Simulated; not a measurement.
According to DFT-LDA with PAW potentials, K₂S in the anti-fluorite structure (Fm-3m) relaxes to a = 7.191 Å. K has 4 nearest neighbours from 3.11 Å (tetrahedral); S has 8 nearest neighbours from 3.11 Å (cubic). Against the elements it lies at -1.15 eV/atom, with no fitted shifts.

The Kohn–Sham gap is 2.31 eV (indirect). The valence maximum lies at X and the conduction minimum at Γ. The electron mass is 0.34 mₑ (isotropic).

An equation-of-state fit gives a bulk modulus of 235 kbar. The relaxed-ion elastic constants in GPa are C11 = 39.6, C12 = 15.5, C44 = 9.8. The elastic constants imply a Debye temperature near 246 K. Perturbation theory gives ε∞ = 3.24. Letting the ions move raises it to ε0 = 5.78. Born charges are K +0.95, S -1.90 e. The phonon dispersion is stable (no imaginary branch). Without the LO–TO term the highest mode at Γ lies at 181 cm⁻¹.

Measured, for comparison: a (Å) 7.391 [temperature not stated; as given in Syrotyuk, Shved, Condensed Matter Physics (2015), arXiv:1510.06546] against 7.191; ΔH_f (eV/atom) -1.31 [room temperature; 298 K; as given in Yubo Zhang, Daniil A. Kitchaev, Julia Yang et al., npj Computational Materials (2018), doi:10.1038/s41524-018-0065-z] against -1.15. The calculation is for a static lattice.

Symmetry was held in the LDA relaxation. The references are the lowest solids computed at this level, not always the standard phases.

Potentials: the later of the program's two PAW sets.
